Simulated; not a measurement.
With DFT-HSE06 with PAW potentials, KF in the rock salt structure (Fm-3m) relaxes to a = 5.370 Å. K has 6 nearest neighbours from 2.69 Å (octahedral); F has 6 nearest neighbours from 2.69 Å (octahedral).

The Kohn–Sham gap is 8.10 eV (direct). The valence maximum lies at Γ and the conduction minimum at Γ.

The bulk modulus is 31.6 GPa. Bader charges are K +0.88, F -0.88 e.

Measured, for comparison: gap (eV) 10.90 [temperature not stated; as given in David Koller, Peter Blaha, Fabien Tran, Journal of Physics Condensed Matter (2013), arXiv:1304.4470] against 8.10; a (Å) 5.311 [0 K or low temperature; as given in Klaus Doll, Hermann Stoll, Physical review. B, Condensed matter (1997), arXiv:cond-mat/9707218] against 5.370; B₀ (GPa) 34.2 [0 K or low temperature; 4 K; as given in Klaus Doll, Hermann Stoll, Physical review. B, Condensed matter (1997), arXiv:cond-mat/9707218] against 31.6. The calculation is for a static lattice.

Symmetry was held in the HSE06 relaxation. The hybrid was solved on a coarse mesh, the path and, where they were found, the r²SCAN edge points; its band edges are the extreme levels among these.

Potentials: the earlier of the program's two PAW sets. The files were generated under PBE; for other functionals the program regenerates the frozen cores, and for LDA and PBEsol the local potential too.
